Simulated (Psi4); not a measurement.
# HF/3-21G run of C4H6 (1-methylcyclopropene)

Aim: the energy change on altering one bond length of C4H6 (1-methylcyclopropene) at HF/3-21G, from 2 runs. 

The results are computed with Psi4 1.11.

1 further run of the same task is left out (set aside as unsound or not needed). Runs told in other sessions of the task aren't counted.

**What was measured.**

From NIST CCCBDB, for the gas: dipole moment 0.84 D.

The results are compared with them further down.

## 1. The structure to begin with

The species is C4H6 (10 atoms), meant as a singlet with charge 0. As SMILES, `CC1=CC1`. The shape is that of a PBE0-D4/def2-TZVP optimisation.

Bond lengths: C1–C2 1.466 Å, C2–C3 1.289 Å, C2–C4 1.499 Å, C3–C4 1.499 Å, C1–H5 1.091 Å, C1–H6 1.094 Å, C1–H7 1.094 Å, C3–H8 1.077 Å, C4–H9 1.092 Å, C4–H10 1.092 Å. Some angles: C1–C2–C3 152.0°, C1–C2–C4 143.5°, C3–C2–C4 64.5°, C2–C3–C4 64.5°, C2–C4–C3 50.9°, C2–C1–H5 111.7°, C2–C1–H6 110.4°, C2–C1–H7 110.4°, C2–C3–H8 150.2°, C4–C3–H8 145.2°.

## 2. The energy at HF/3-21G

The input, c4h6.dat:

```
memory 2200 MB

molecule {
  0 1
  C     -1.052000     0.764450    -0.696000
  C     -0.077490    -0.131870    -0.065620
  C      0.394240    -1.304990     0.184780
  C      1.141980    -0.163730     0.805090
  H     -1.795560     0.210480    -1.271520
  H     -1.567100     1.360960     0.062940
  H     -0.545630     1.469970    -1.361510
  H      0.347530    -2.374650     0.071740
  H      1.046760     0.029530     1.875710
  H      2.107280     0.139860     0.394370
  symmetry c1
}

set basis 3-21G
set puream true
set e_convergence 1e-09
set d_convergence 1e-08
set scf_type pk

result, w = energy("scf", return_wfn=True)
print_variables()
```

Launch:

```sh
$ psi4 c4h6.dat c4h6.out -n 1
```

c4h6.out:

```text
[...]
  Running in c1 symmetry.
[...]
  Nuclear repulsion =  108.734770491824406
[...]
  Multiplicity = 1
[...]
  Nalpha       = 15
  Nbeta        = 15
[...]
    Number of basis functions: 48
[...]
   @RHF iter   1:  -153.94325739023083   -4.85843e-01   5.34320e-03 ADIIS/DIIS
[...]
   @RHF iter  12:  -153.98880019450021   -6.25278e-13   2.87665e-09 DIIS
[...]
    Orbital Energies [Eh]
    ---------------------
    Doubly Occupied:
       1A    -11.194682     2A    -11.180575     3A    -11.177379
       4A    -11.175019     5A     -1.175799     6A     -0.991040
       7A     -0.813996     8A     -0.723204     9A     -0.638177
      10A     -0.609724    11A     -0.588658    12A     -0.558012
      13A     -0.471566    14A     -0.411658    15A     -0.340215
[...]
  @RHF Final Energy:  -153.98880019450021
   => Energetics <=
    Nuclear Repulsion Energy =            108.7347704918244062
    One-Electron Energy =                -421.3477329917659517
    Two-Electron Energy =                 158.6241623054413310
    Total Energy =                       -153.9888001945002145
[...]
 Multipole Moments:
 ------------------------------------------------------------------------------------
     Multipole            Electronic (a.u.)      Nuclear  (a.u.)        Total (a.u.)
 ------------------------------------------------------------------------------------
 L = 1.  Multiply by 2.5417464519 to convert [e a0] to [Debye]
 Dipole X            :          0.5655435           -0.8465822           -0.2810387
 Dipole Y            :         -1.6677269            1.7403968            0.0726699
 Dipole Z            :          0.2796729           -0.4751089           -0.1954360
 Magnitude           :                                                    0.3499413
[...]
```

It took 1.4 s on 1 thread of Intel Xeon 6975P-C (Granite Rapids), shared host; peak memory 0.19 GiB.

## 3. The distorted shape

The input, job.json:

```json
{
 "schema_name": "qcschema_input",
 "schema_version": 1,
 "molecule": {
  "schema_name": "qcschema_molecule",
  "schema_version": 2,
  "symbols": ["C", "C", "C", "C", "H", "H", "H", "H", "H", "H"],
  "geometry": [-2.53520744, 1.2725, -1.08241812, -0.69365043, -0.42129932, 0.10882744, 0.19779007, -2.63817483, 0.58201486, 1.61081389, -0.481506, 1.75423087, -3.94033219, 0.22564842, -2.1699933, -3.50860536, 2.39974053, 0.35177063, -1.57830682, 2.60573957, -2.34004975, 0.10952097, -4.65953928, 0.36840022, 1.43087417, -0.11629753, 3.77740946, 3.98218207, 0.2642971, 0.74525129],
  "molecular_charge": 0,
  "molecular_multiplicity": 1,
  "fix_symmetry": "c1",
  "fix_com": true,
  "fix_orientation": true
 },
 "driver": "energy",
 "model": {
  "method": "scf",
  "basis": "3-21G"
 },
 "keywords": {
  "puream": true,
  "e_convergence": 1e-09,
  "d_convergence": 1e-08,
  "scf_type": "pk",
  "scf_properties": ["MAYER_INDICES", "MULLIKEN_CHARGES", "DIPOLE"]
 }
}
```

Launch:

```sh
$ psi4 --qcschema job.json -n 1 --memory 2200MB
```

stdout:

```text
[...]
  Running in c1 symmetry.
[...]
  Nuclear repulsion =  107.629096719649056
[...]
  Multiplicity = 1
[...]
  Nalpha       = 15
  Nbeta        = 15
[...]
    Number of basis functions: 48
[...]
   @RHF iter   1:  -153.90169715739165   -6.20839e-01   5.16773e-03 DIIS/ADIIS
[...]
   @RHF iter  12:  -153.94680909537720   -1.62004e-12   5.48519e-09 DIIS
[...]
    Orbital Energies [Eh]
    ---------------------
    Doubly Occupied:
       1A    -11.210162     2A    -11.203178     3A    -11.189279
       4A    -11.180827     5A     -1.182281     6A     -0.994775
       7A     -0.796537     8A     -0.725484     9A     -0.641756
      10A     -0.599045    11A     -0.587093    12A     -0.533255
      13A     -0.466393    14A     -0.418043    15A     -0.333331
[...]
  @RHF Final Energy:  -153.94680909537720
   => Energetics <=
    Nuclear Repulsion Energy =            107.6290967196490556
    One-Electron Energy =                -419.0289327045898062
    Two-Electron Energy =                 157.4530268895635459
    Total Energy =                       -153.9468090953772048
[...]
 Multipole Moments:
 ------------------------------------------------------------------------------------
     Multipole            Electronic (a.u.)      Nuclear  (a.u.)        Total (a.u.)
 ------------------------------------------------------------------------------------
 L = 1.  Multiply by 2.5417464519 to convert [e a0] to [Debye]
 Dipole X            :         11.5275990          -12.0261906           -0.4985916
 Dipole Y            :         12.8953569          -12.8912921            0.0040648
 Dipole Z            :         -9.0717705            8.9087189           -0.1630516
 Magnitude           :                                                    0.5245912
[...]
  Mulliken Charges: (a.u.)
   Center  Symbol    Alpha    Beta     Spin     Total
       1     C     3.34012  3.34012  0.00000 -0.68024
       2     C     3.02403  3.02403  0.00000 -0.04807
       3     C     3.11085  3.11085  0.00000 -0.22170
       4     C     3.12920  3.12920  0.00000 -0.25839
       5     H     0.38734  0.38734  0.00000  0.22531
       6     H     0.38342  0.38342  0.00000  0.23316
       7     H     0.38152  0.38152  0.00000  0.23696
       8     H     0.37761  0.37761  0.00000  0.24478
       9     H     0.39772  0.39772  0.00000  0.20457
      10     H     0.46819  0.46819  0.00000  0.06362
[...]
```

The result, in JSON:

```text
{
 "driver": "energy",
 "model": {
  "method": "scf",
  "basis": "3-21G"
 },
 "success": true,
 "return_result": -153.9468090953772,
 "properties": {
  "calcinfo_nbasis": 48,
  "calcinfo_nmo": 48,
  "calcinfo_nalpha": 15,
  "calcinfo_nbeta": 15,
  "calcinfo_natom": 10,
  "nuclear_repulsion_energy": 107.62909671964906,
  "return_energy": -153.9468090953772,
  "scf_one_electron_energy": -419.0289327045898,
  "scf_two_electron_energy": 157.45302688956355,
  "scf_dipole_moment": [-0.4985916027238524, 0.0040648414219042195, -0.16305164949966588],
  "scf_total_energy": -153.9468090953772,
  "scf_iterations": 12
 }
}
```

Wall time 1.4 s (1 thread of Intel Xeon 6975P-C (Granite Rapids), shared host); peak memory 0.19 GiB.

## 4. What came out

At HF/3-21G:

| quantity | value |
| --- | --- |
| first shape: total energy | -153.98880 Eh |
| first shape: dipole moment | 0.89 D |
| first shape: HOMO energy | -9.26 eV |
| first shape: LUMO energy | 5.16 eV |
| first shape: HOMO–LUMO gap | 14.42 eV |
| distorted shape: total energy | -153.94681 Eh |
| distorted shape: dipole moment | 1.33 D |
| distorted shape: HOMO energy | -9.07 eV |
| distorted shape: LUMO energy | 5.03 eV |
| distorted shape: HOMO–LUMO gap | 14.10 eV |
| energy change with the C4–H10 bond stretched from 1.092 to 1.420 Å | 1.143 eV |

What this shows: With the C4–H10 bond stretched from 1.092 to 1.420 Å the energy rises by 1.14 eV (26 kcal/mol). The first shape isn't relaxed at this level, so the change isn't measured from a minimum. Experiment gives 0.84 D for the dipole moment (NIST CCCBDB), so the computed value is 0.05 D (6 %) too high.
